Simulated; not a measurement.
## Ladder of methods for the magnetic moment of antiferromagnetic bcc Cr

Reference value: 0.62 μB (measured, temperature not stated, peak site moment of the incommensurate spin density wave that is the measured ground state; as tabulated in Houchins and Viswanathan (2017), arXiv:1706.00416).

Task: Which of these levels comes closest to the reference, with LDA run at the measured cell and the others at their own equilibrium cells?
(A) r²SCAN-D4
(B) PBE0
(C) PBE
(D) LDA

Result: D, LDA

| level (code) | value (μB) | cell (Å³/atom) | difference (μB) |
|---|---|---|---|
| LDA | 0.49 | 12.01 | -0.13 |
| PBE | 1.02 | 11.77 | +0.40 |
| r²SCAN-D4 | 2.45 | 12.79 | +1.83 |
| PBE0 | 3.15 | 14.11 | +2.53 |

Closest of the ranked levels: LDA at the measured cell (-0.13 μB). Farthest off among them: PBE0 (+2.53 μB).

Computed moments are spin moments: for ferromagnetic elements the cell's total per atom, else within a sphere about the site; measured ones can hold an orbital part. Other magnetic orders were not compared. Spin-polarised runs: LDA (opposed moments), PBE (opposed moments), r²SCAN-D4 (opposed moments), PBE0 (opposed moments). LDA, PBE, r²SCAN-D4, PBE0: the commensurate order stands in for chromium's spin-density wave, and the size of the moments varies much between levels. PBE0: the cell is over a tenth larger than the published one: the level's own overestimate first of all, though another phase or state, or a fault of the published cell, is possible. Values are at the level's own equilibrium cell, but LDA's is at the measured cell, which LDA would shrink. Chromium's moment falls as the cell shrinks, so LDA's closeness doesn't carry over to its own equilibrium cell. Cutoffs and k meshes differ between the levels. The program's density-functional and Hartree–Fock values are scalar-relativistic unless marked +SOC, with PAW data made under PBE.

Differences are worked out from the printed values.
